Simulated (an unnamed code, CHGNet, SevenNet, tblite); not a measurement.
Elastic constant C66 of wurtzite AlN: levels of theory against measurement

Reference value: 131 GPa (measured, temperature not stated, no zero-point or thermal correction; as tabulated in Oses et al. (2018), arXiv:1811.08464).

| level (code) | value (GPa) | cell (Å³/atom) | difference (%) |
|---|---|---|---|
| GFN1-xTB (tblite) | 47.3 | 12.96 | -64 |
| CHGNet 0.3.0 | 66.5 | 10.63 | -49 |
| SevenNet-0 | 97.5 | 10.62 | -26 |
| SevenNet-l3i5 | 113 | 10.63 | -13.7 |
| LDA (unnamed code) | 126 | 10.21 | -3.8 |
| PBE (unnamed code) | 123 | 10.65 | -6.1 |
| PBEsol (unnamed code) | 121 | 10.46 | -7.6 |
| r²SCAN (unnamed code) | 135 | 10.40 | +3.1 |

The reference's temperature isn't stated, so close values are not ranked against it. Off by more than 25 %, or 35 % on the side where a correction would as a rule narrow the miss (bounds picked here): GFN1-xTB (-64 %), CHGNet 0.3.0 (-49 %), SevenNet-0 (-26 %).

The reference isn't brought to a static lattice, while the calculations are for one, so the differences are not the levels' errors alone.  GFN1-xTB: the method was fitted mainly to molecules. GFN1-xTB: the run uses a supercell at the zone centre in place of a k mesh. Each level is taken at its own relaxed cell. Cutoffs differ between the levels. The unnamed code's density-functional and Hartree–Fock values are scalar-relativistic unless marked +SOC, with PAW data made under PBE.

Machine-learned potentials (CHGNet 0.3.0, SevenNet-0, SevenNet-l3i5) are trained on DFT data: a solid inside that data is no test of them.

Differences are worked out from the printed values.

The unnamed code is a quantum-chemistry and plane-wave program.
